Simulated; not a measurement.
PdS:
```
PdS
1.0
    6.51196     0.00000     0.00000
    0.00000     6.51196     0.00000
    0.00000     0.00000     6.66796
Pd S
8 8
Direct
  0.53051   0.74278   0.00000
  0.46949   0.25722   0.00000
  0.25722   0.53051   0.50000
  0.74278   0.46949   0.50000
  0.00000   0.00000   0.75000
  0.00000   0.00000   0.25000
  0.50000   0.00000   0.50000
  0.00000   0.50000   0.00000
  0.19336   0.30747   0.77233
  0.80664   0.69253   0.22767
  0.69253   0.19336   0.27233
  0.30747   0.80664   0.72767
  0.80664   0.69253   0.77233
  0.19336   0.30747   0.22767
  0.30747   0.80664   0.27233
  0.69253   0.19336   0.72767
```

Relaxed with PBE. Special points in fractions of this cell's reciprocal vectors: Γ (0.000, 0.000, 0.000); X (0.000, 0.500, 0.000); M (0.500, 0.500, 0.000); Z (0.000, 0.000, 0.500); R (0.000, 0.500, 0.500); A (0.500, 0.500, 0.500).

**Question.** List the band energies nearest the Fermi level at these points for PBE in a plane-wave PAW code.

**Answer.** In eV from the Fermi level; about four levels below and three above (degenerate sets whole), none deeper than 8.9 eV; points with the same levels are listed once.

```json
[
 {"k": "Γ", "below": "-0.15 -0.15 -0.15 -0.01", "above": "2.29 2.29 2.31"},
 {"k": "X", "below": "-0.42 -0.24 -0.09 -0.09", "above": "1.19 1.34 1.74"},
 {"k": "M", "below": "-0.67 -0.67 -0.51 -0.35 -0.35", "above": "1.04 1.14 1.38"},
 {"k": "Z", "below": "-0.32 -0.32 -0.03 -0.03", "above": "0.97 0.97 1.80 1.80"},
 {"k": "R", "below": "-0.61 -0.53 -0.41 -0.24", "above": "0.64 1.10 1.66"},
 {"k": "A", "below": "-0.51 -0.51 -0.24 -0.24", "above": "0.59 0.59 0.90 0.90"}
]
```

Space group P4_2/m. The first step of the workflow began from a Materials Project structure, measured or hypothetical; the Crystallography Open Database files this formula in space group No. 84, but the cells were not matched. Its standing as an ambient phase is unchecked. The cell was relaxed with PBE under the symmetry of its start; whether a distortion lowers the energy is not shown. No spin polarisation was allowed. The measured gap is 1.56 eV (optical gap; temperature not stated; as given in Muhammad Ali Ehsan, Huang Nay Ming, Vickie McKee et al., New Journal of Chemistry (2014), doi:10.1039/c4nj00564c), which this level misses. The Fermi level of a semimetal is unsure by some 0.05 eV on such meshes. Spin–orbit coupling is left out wherever it is not named.

Potentials: the later of the program's two PAW sets.
